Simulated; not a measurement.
# AlBH2 (triplet): one geometry, many settings at scale of all distances = 0.891

What do other methods and options give for AlBH2 (triplet) at this geometry, and how long do they take?

Method: the settings change from run to run; program: unnamed code, Gaussian basis.

14 further runs of the same task are left out: 13 that didn't finish, 1 set aside as unsound or not needed. Runs told in other sessions of the task aren't counted.

**1. What is computed**

The geometry derives from a PBE0/def2-TZVP stationary point (not a proven minimum). All distances are scaled together.

4 atoms, charge 0, spin multiplicity 3.

Atoms are counted from 1 here; the program's logs count them from 0.

Bond lengths: B1–Al2 1.834 Å, B1–H3 1.065 Å, B1–H4 1.065 Å. Angles: Al2–B1–H3 115.6°, Al2–B1–H4 115.6°, H3–B1–H4 128.7°.

**2. BCCD(T)/def2-SVP**

Input file in.yaml:

```yaml
crystal:
  periodic: [false, false, false]
  atoms:
    - {symbol: B, position_ang: [0.000000, 0.000000, 1.219678]}
    - {symbol: Al, position_ang: [0.000000, 0.000000, -0.614247]}
    - {symbol: H, position_ang: [0.000000, 0.960152, 1.680358]}
    - {symbol: H, position_ang: [0.000000, -0.960152, 1.680358]}
basis:
  gaussian: {orbitals: def2-SVP}
magnetization: {spin_polarized: true, initial_magnetization: 2}
hamiltonian: {xc: {name: r2SCAN}}
correlation: {method: bccd_t, electrons: all}
```

Command:

```bash
> dft run in.yaml --threads 1 --pin off --events-out ev --progress --plain --max-ram 2393MiB
```

What it wrote, cut to the lines that bear on the results:

```text
Functional definition: r2SCAN
  name "r2SCAN"
  cite "Furness, Kaplan, Ning, Perdew & Sun, J. Phys. Chem. Lett. 11, 8208 (2020) doi:10.1021/acs.jpclett.0c02405"
  cite "Furness, Kaplan, Ning, Perdew & Sun, J. Phys. Chem. Lett. 11, 9248 (2020) doi:10.1021/acs.jpclett.0c03077"
  parent r2scan
[...]
404 factors; integrals over basis functions are off by at most 1.0e-3 eV
[...]
mean field -7297.84466728 eV, -268.1908448658 hartree, gradient 1.4e-6 eV, S^2 2.008757; 1 other end points of the search recorded, 0 dependent functions left out
reference -7279.77792208 eV, -267.5269042256 hartree; 11, 9 occupied and 31, 33 virtual orbitals, 404 factors
second order -3.88569366 eV of doubles, -0.16046640 eV of singles
cycle   1  -4.48465647 eV  change   -4.4e-1 eV  update   5.8e-2
[...]
cycle  10  -4.67291311 eV  change    4.7e-6 eV  update   1.3e-5
perturbative correction -0.15075910 eV, -0.0055402949 hartree
Total energy: -7284.60159429 eV, -267.7041709098 hartree
```

Run time: 5.5 s. Hardware: 1 thread of Arm Neoverse V1, shared host.

From the report: ⟨S²⟩ of the determinant 2.009 (pure triplet: 2.00); correlation -4.8237 eV; largest double amplitude 0.09.

**3. CISD/6-31G**

Input file in.yaml:

```yaml
crystal:
  periodic: [false, false, false]
  atoms:
    - {symbol: B, position_ang: [0.000000, 0.000000, 1.219678]}
    - {symbol: Al, position_ang: [0.000000, 0.000000, -0.614247]}
    - {symbol: H, position_ang: [0.000000, 0.960152, 1.680358]}
    - {symbol: H, position_ang: [0.000000, -0.960152, 1.680358]}
basis:
  gaussian: {orbitals: 6-31G, point_charges: [{charge: 0.50, position_ang: [4.101, 0.089, 0.285]}]}
magnetization: {spin_polarized: false, initial_magnetization: 2}
correlation: {active_space: {ras: {orbitals: [3, 2, 15], electrons: 8, max_holes: 2, max_particles: 2}, fixed_orbitals: true}}
scf: {lower_state_search: light}
output: {forces: true}
```

Launched as before.

What it wrote, cut to the lines that bear on the results:

```text
Functional definition: HF
  name "HF"
  cite "Fock, Z. Phys. 61, 126 (1930) doi:10.1007/BF01340294"
  parent pbe
[...]
328 factors; integrals over basis functions are off by at most 1.8e-4 eV
[...]
mean field -7281.90504837 eV, -267.6050746752 hartree, gradient 2.6e-6 eV, S^2 2.000000; 0 other end points of the search recorded, 0 dependent functions left out
reference -7281.90504837 eV, -267.6050746752 hartree; 11, 9 occupied and 15, 17 virtual orbitals, 328 factors
state -7284.44992818 eV, -267.6985972831 hartree
[...]
Total energy: -7284.44992818 eV, -267.6985972831 hartree
Atom 0 at     0.000000     0.000000     1.219678 Å, force     0.151939     0.001210     0.045480 eV/Å
Atom 1 at     0.000000     0.000000    -0.614247 Å, force    -0.047975    -0.001079    -4.700188 eV/Å
Atom 2 at     0.000000     0.960152     1.680358 Å, force    -0.030831     4.044542     2.315815 eV/Å
Atom 3 at     0.000000    -0.960152     1.680358 Å, force    -0.027430    -4.042886     2.313567 eV/Å
Dipole moment:    -0.153435    -0.003075    -0.328934 e Å
```

Run time: 0.6 s. Hardware: 1 thread of Arm Neoverse V1, shared host.

From the report: 19,300 determinants.

**4. MP2 on UHF/6-31G**

Input file in.yaml:

```yaml
crystal:
  periodic: [false, false, false]
  atoms:
    - {symbol: B, position_ang: [0.000000, 0.000000, 1.219678]}
    - {symbol: Al, position_ang: [0.000000, 0.000000, -0.614247]}
    - {symbol: H, position_ang: [0.000000, 0.960152, 1.680358]}
    - {symbol: H, position_ang: [0.000000, -0.960152, 1.680358]}
basis:
  gaussian: {orbitals: 6-31G}
magnetization: {spin_polarized: true, initial_magnetization: 2}
correlation: {method: mp2, electrons: outside_noble_gas}
accuracy: high
output: {forces: true}
```

The command is unchanged.

What it wrote, cut to the lines that bear on the results:

```text
Functional definition: HF
  name "HF"
  cite "Fock, Z. Phys. 61, 126 (1930) doi:10.1007/BF01340294"
  parent pbe
[...]
600 factors; integrals over basis functions are off by at most 3.7e-9 eV
[...]
mean field -7281.89859203 eV, -267.6048374090 hartree, gradient 3.1e-8 eV, S^2 2.009394; 2 other end points of the search recorded, 0 dependent functions left out
6 core orbitals not correlated: weight in the atoms' cores, before any rotation towards them, 1.000 or more for the frozen orbitals, at most 0.000 for the correlated occupied ones
reference -7281.89859203 eV, -267.6048374090 hartree; 5, 3 occupied and 15, 17 virtual orbitals, 600 factors
second order -2.00285105 eV of doubles, -0.00000000 eV of singles
[...]
Total energy: -7283.90144308 eV, -267.6784408275 hartree
Atom 0 at     0.000000     0.000000     1.219678 Å, force     0.000000    -0.000000    -0.061395 eV/Å
Atom 1 at     0.000000     0.000000    -0.614247 Å, force    -0.000000     0.000000    -4.523603 eV/Å
Atom 2 at     0.000000     0.960152     1.680358 Å, force    -0.000000     4.006426     2.292499 eV/Å
Atom 3 at     0.000000    -0.960152     1.680358 Å, force    -0.000000    -4.006426     2.292499 eV/Å
Dipole moment:     0.000000     0.000000    -0.369981 e Å
```

Run time: 0.72 s. Hardware: 1 thread of Arm Neoverse V1, shared host.

From the report: ⟨S²⟩ of the determinant 2.009 (pure triplet: 2.00).

**5. BCCD on ROHF/def2-SVPD**

Changes to in.yaml since step 4:

```diff
@@ -8,6 +8,6 @@
 basis:
-  gaussian: {orbitals: 6-31G}
-magnetization: {spin_polarized: true, initial_magnetization: 2}
-correlation: {method: mp2, electrons: outside_noble_gas}
+  gaussian: {orbitals: def2-SVPD}
+magnetization: {spin_polarized: false, initial_magnetization: 2}
+correlation: {method: bccd, electrons: outside_noble_gas}
 accuracy: high
-output: {forces: true}
+scf: {lower_state_search: light}
```

The command is unchanged.

What it wrote, cut to the lines that bear on the results:

```text
Functional definition: HF
  name "HF"
  cite "Fock, Z. Phys. 61, 126 (1930) doi:10.1007/BF01340294"
  parent pbe
[...]
1118 factors; integrals over basis functions are off by at most 3.5e-9 eV
[...]
mean field -7279.94952563 eV, -267.5332105399 hartree, gradient 1.8e-8 eV, S^2 2.000000; 5 other end points of the search recorded, 0 dependent functions left out
[...]
determinant -7279.94952563 eV, -267.5332105399 hartree, with singles and doubles -7284.38879048 eV, -267.6963505140 hartree
determinant -7278.55888979 eV, -267.4821056154 hartree, with singles and doubles -7282.47399071 eV, -267.6259829204 hartree
determinant -7277.22682701 eV, -267.4331532110 hartree, with singles and doubles -7281.95700577 eV, -267.6069840743 hartree
6 core orbitals not correlated: weight in the atoms' cores, before any rotation towards them, 1.000 or more for the frozen orbitals, at most 0.000 for the correlated occupied ones
reference -7279.94952563 eV, -267.5332105399 hartree; 5, 3 occupied and 49, 51 virtual orbitals, 1118 factors
second order -3.57897796 eV of doubles, -0.05482220 eV of singles
cycle   1  -4.42346289 eV  change   -1.7e-1 eV  update   2.3e-2
[...]
cycle  22  -4.42935065 eV  change  -1.8e-10 eV  update  9.5e-10
Total energy: -7284.37887628 eV, -267.6959861738 hartree
```

Run time: 8 s. Hardware: 1 thread of Arm Neoverse V1, shared host; peak memory 0.35 GiB.

From the report: correlation -4.4294 eV; largest double amplitude 0.07.

**6. NEVPT4(SD)(4,3)/6-31G**

Changes to in.yaml since step 5:

```diff
@@ -8,6 +8,4 @@
 basis:
-  gaussian: {orbitals: def2-SVPD}
+  gaussian: {orbitals: 6-31G}
 magnetization: {spin_polarized: false, initial_magnetization: 2}
-correlation: {method: bccd, electrons: outside_noble_gas}
-accuracy: high
-scf: {lower_state_search: light}
+correlation: {method: fic_nevpt4_sd, electrons: all, active_space: {window: {electrons: 4, orbitals: 3}, states: [{multiplicity: 3, weights: [1, 1]}], root: 0}}
```

Launched as before.

What it wrote:

```text
Functional definition: HF
  name "HF"
  cite "Fock, Z. Phys. 61, 126 (1930) doi:10.1007/BF01340294"
  parent pbe
  exchange = exact_x
  correlation = 0
553 factors; integrals over basis functions are off by at most 1.7e-7 eV
mean field evaluation 1: about -7280.7418 eV, gradient 1.2e1 eV
mean field evaluation 2: about -7280.7430 eV, gradient 1.2e1 eV
mean field evaluation 4: about -7281.7122 eV, gradient 1.6e0 eV
mean field evaluation 8: about -7281.8366 eV, gradient 2.7e-1 eV
mean field -7281.84204217 eV, -267.6027592401 hartree, gradient 2.2e-6 eV, S^2 2.000000; 0 other end points of the search recorded, 0 dependent functions left out
reference -7281.84204217 eV, -267.6027592401 hartree; 11, 9 occupied and 15, 17 virtual orbitals, 553 factors
state -7281.80125835 eV, -267.6012604621 hartree
state -7277.37850190 eV, -267.4387271607 hartree
state -7281.80125835 eV, -267.6012604621 hartree; corrected -7284.58967363 eV, -267.7037328338 hartree
state -7277.37850190 eV, -267.4387271607 hartree; corrected -7280.50314428 eV, -267.5535556500 hartree
Total energy: -7284.58967363 eV, -267.7037328338 hartree
```

It took 0.72 s on 1 thread of Arm Neoverse V1, shared host.

From the report: 4 determinants; active occupations (of the averaged states) 1.50, 1.50, 1.00.

**7. HF (ROHF)/cc-pVDZ**

Input file in.yaml:

```yaml
crystal:
  periodic: [false, false, false]
  atoms:
    - {symbol: B, position_ang: [0.000000, 0.000000, 1.219678]}
    - {symbol: Al, position_ang: [0.000000, 0.000000, -0.614247]}
    - {symbol: H, position_ang: [0.000000, 0.960152, 1.680358]}
    - {symbol: H, position_ang: [0.000000, -0.960152, 1.680358]}
basis:
  gaussian: {orbitals: cc-pVDZ}
magnetization: {spin_polarized: false, initial_magnetization: 2}
hamiltonian: {xc: hf}
output: {forces: true, orbitals: {seedname: orbitals}}
```

The command is unchanged.

What it wrote, cut to the lines that bear on the results:

```text
Functional definition: HF
  name "HF"
  cite "Fock, Z. Phys. 61, 126 (1930) doi:10.1007/BF01340294"
  parent pbe
[...]
399 factors; integrals over basis functions are off by at most 8.2e-4 eV
[...]
mean field -7282.66109809 eV, -267.6328589900 hartree, gradient 2.5e-5 eV, S^2 2.000000; 0 other end points of the search recorded, 0 dependent functions left out
[...]
reference -7282.66109809 eV, -267.6328589900 hartree; 11, 9 occupied and 31, 33 virtual orbitals, 399 factors
Total energy: -7282.66109809 eV, -267.6328589900 hartree
Atom 0 at     0.000000     0.000000     1.219678 Å, force     0.000000     0.000000    -0.462020 eV/Å
Atom 1 at     0.000000     0.000000    -0.614247 Å, force    -0.000000    -0.000000    -4.422760 eV/Å
Atom 2 at     0.000000     0.960152     1.680358 Å, force    -0.000000     4.117525     2.442390 eV/Å
Atom 3 at     0.000000    -0.960152     1.680358 Å, force    -0.000000    -4.117525     2.442390 eV/Å
Dipole moment:     0.000000     0.000000    -0.380942 e Å
```

Run time: 0.42 s. Hardware: 1 thread of Arm Neoverse V1, shared host.

**8. MP2 on UHF/6-31G**

Changes to in.yaml since step 7:

```diff
@@ -8,5 +8,6 @@
 basis:
-  gaussian: {orbitals: cc-pVDZ}
-magnetization: {spin_polarized: false, initial_magnetization: 2}
-hamiltonian: {xc: hf}
-output: {forces: true, orbitals: {seedname: orbitals}}
+  gaussian: {orbitals: 6-31G, fitting: {mean_field: def2-universal-jkfit}}
+magnetization: {spin_polarized: true, initial_magnetization: 2}
+correlation: {method: mp2, electrons: valence}
+accuracy: high
+output: {forces: true}
```

Launched as before.

What it wrote, cut to the lines that bear on the results:

```text
Functional definition: HF
  name "HF"
  cite "Fock, Z. Phys. 61, 126 (1930) doi:10.1007/BF01340294"
  parent pbe
[...]
239 factors; integrals over basis functions are off by at most 2.5e-2 eV
[...]
mean field -7281.89846185 eV, -267.6048326251 hartree, gradient 2.4e-8 eV, S^2 2.009393; 2 other end points of the search recorded, 0 dependent functions left out
6 core orbitals not correlated: weight in the atoms' cores, before any rotation towards them, 1.000 or more for the frozen orbitals, at most 0.000 for the correlated occupied ones
reference -7281.89846185 eV, -267.6048326251 hartree; 5, 3 occupied and 15, 17 virtual orbitals, 239 factors
second order -2.00203860 eV of doubles, -0.00000000 eV of singles
[...]
Total energy: -7283.90050045 eV, -267.6784061865 hartree
Atom 0 at     0.000000     0.000000     1.219678 Å, force     0.000000    -0.000000    -0.059781 eV/Å
Atom 1 at     0.000000     0.000000    -0.614247 Å, force     0.000000     0.000000    -4.523773 eV/Å
Atom 2 at     0.000000     0.960152     1.680358 Å, force    -0.000000     4.005011     2.291777 eV/Å
Atom 3 at     0.000000    -0.960152     1.680358 Å, force    -0.000000    -4.005011     2.291777 eV/Å
Dipole moment:     0.000000    -0.000000    -0.369979 e Å
```

It took 0.21 s on 1 thread of Arm Neoverse V1, shared host.

From the report: ⟨S²⟩ of the determinant 2.009 (pure triplet: 2.00).

**9. NEVPT2(6,5)/6-31G**

Input file in.yaml:

```yaml
crystal:
  periodic: [false, false, false]
  atoms:
    - {symbol: B, position_ang: [0.000000, 0.000000, 1.219678]}
    - {symbol: Al, position_ang: [0.000000, 0.000000, -0.614247]}
    - {symbol: H, position_ang: [0.000000, 0.960152, 1.680358]}
    - {symbol: H, position_ang: [0.000000, -0.960152, 1.680358]}
basis:
  gaussian: {orbitals: 6-31G}
magnetization: {spin_polarized: false, initial_magnetization: 2}
correlation: {method: sc_nevpt2, electrons: outside_noble_gas, active_space: {window: {electrons: 6, orbitals: 5}}}
```

Same command.

What it wrote:

```text
Functional definition: HF
  name "HF"
  cite "Fock, Z. Phys. 61, 126 (1930) doi:10.1007/BF01340294"
  parent pbe
  exchange = exact_x
  correlation = 0
328 factors; integrals over basis functions are off by at most 1.8e-4 eV
mean field evaluation 1: about -7280.7419 eV, gradient 1.2e1 eV
mean field evaluation 2: about -7280.7430 eV, gradient 1.2e1 eV
mean field evaluation 4: about -7281.7121 eV, gradient 1.6e0 eV
mean field evaluation 8: about -7281.8366 eV, gradient 2.7e-1 eV
mean field -7281.84195790 eV, -267.6027561430 hartree, gradient 2.0e-6 eV, S^2 2.000000; 0 other end points of the search recorded, 0 dependent functions left out
reference -7281.84195790 eV, -267.6027561430 hartree; 11, 9 occupied and 15, 17 virtual orbitals, 328 factors
state -7282.21929600 eV, -267.6166230623 hartree
state -7282.21929600 eV, -267.6166230623 hartree; corrected -7283.95585995 eV, -267.6804406105 hartree
Total energy: -7283.95585995 eV, -267.6804406105 hartree
```

Run time: 0.72 s. Hardware: 1 thread of Arm Neoverse V1, shared host.

From the report: 48 determinants; active occupations 2.00, 1.97, 1.02, 0.98, 0.04.

**10. NEVPT2(4,4)/def2-mTZVP**

Changes to in.yaml since step 9:

```diff
@@ -8,4 +8,5 @@
 basis:
-  gaussian: {orbitals: 6-31G}
+  gaussian: {orbitals: def2-mTZVP}
 magnetization: {spin_polarized: false, initial_magnetization: 2}
-correlation: {method: sc_nevpt2, electrons: outside_noble_gas, active_space: {window: {electrons: 6, orbitals: 5}}}
+correlation: {method: sc_nevpt2, electrons: valence, active_space: {window: {electrons: 4, orbitals: 4}}}
+scf: {lower_state_search: light}
```

The command is unchanged.

What it wrote, cut to the lines that bear on the results:

```text
Functional definition: HF
  name "HF"
  cite "Fock, Z. Phys. 61, 126 (1930) doi:10.1007/BF01340294"
  parent pbe
[...]
439 factors; integrals over basis functions are off by at most 1.2e-3 eV
[...]
mean field -7282.87606162 eV, -267.6407587538 hartree, gradient 1.4e-6 eV, S^2 2.000000; 4 other end points of the search recorded, 0 dependent functions left out
reference -7282.87606162 eV, -267.6407587538 hartree; 11, 9 occupied and 36, 38 virtual orbitals, 439 factors
state -7283.25015064 eV, -267.6545062718 hartree
state -7283.25015064 eV, -267.6545062718 hartree; corrected -7285.99900757 eV, -267.7555249005 hartree
state -7283.24974941 eV, -267.6544915269 hartree
state -7283.24974941 eV, -267.6544915269 hartree; corrected -7286.05763200 eV, -267.7576793087 hartree
state -7283.24974941 eV, -267.6544915269 hartree; corrected -7286.05763200 eV, -267.7576793087 hartree
WARN: the results are in doubt because another end's mean lies 0.000 eV lower, and its corrected mean 0.059 eV higher
Total energy: -7286.05763200 eV, -267.7576793087 hartree
In doubt: another end's mean lies 0.000 eV lower, and its corrected mean 0.059 eV higher
```

Run time: 1.9 s. Hardware: 1 thread of Arm Neoverse V1, shared host.

From the report: 16 determinants; active occupations 1.96, 1.02, 0.98, 0.04. The program marks this result as in doubt; its last lines say why.

**11. All runs side by side**

Where basis and cores are those of an earlier FCI/6-31G run (-7284.6208 eV), and the records show the same count of frozen orbitals and kind of state, the miss against it is given; a blank cell means that this couldn't be shown. † marks a result that the program doubts.

| level | correlated | functions | energy (eV) | from FCI (meV) | time |
| --- | --- | --- | --- | --- | --- |
| BCCD(T)/def2-SVP (on r2SCAN orbitals) | all | 42 | -7284.6016 |  | 5.5 s |
| CISD/6-31G (beside a point charge) | valence | 26 | -7284.4499 |  | 0.6 s |
| MP2 on UHF/6-31G | outside noble gas | 26 | -7283.9014 | 719.3 | 0.72 s |
| BCCD on ROHF/def2-SVPD | outside noble gas | 60 | -7284.3789 |  | 8 s |
| NEVPT4(SD)(4,3)/6-31G (lowest root of an average) | all | 26 | -7284.5897 |  | 0.72 s |
| HF (ROHF)/cc-pVDZ |  | 42 | -7282.6611 |  | 0.42 s |
| MP2 on UHF/6-31G | valence | 26 | -7283.9005 | 720.3 | 0.21 s |
| NEVPT2(6,5)/6-31G | outside noble gas | 26 | -7283.9559 | 664.9 | 0.72 s |
| NEVPT2(4,4)/def2-mTZVP † | valence | 47 | -7286.0576 |  | 1.9 s |

**12. Outcome**

| quantity | value |
| --- | --- |
| runs | 9 |
| quickest | MP2 on UHF/6-31G, 0.21 s |
| slowest | BCCD on ROHF/def2-SVPD, 8 s |

Total energies in different bases, with other cores or another treatment of relativity can't be set against each other. BCCD on ROHF/def2-SVPD took 38 times as long as MP2 on UHF/6-31G; the jobs differ in more than the method. Among the correlated runs with a miss given, it spans +665 to +720 meV.
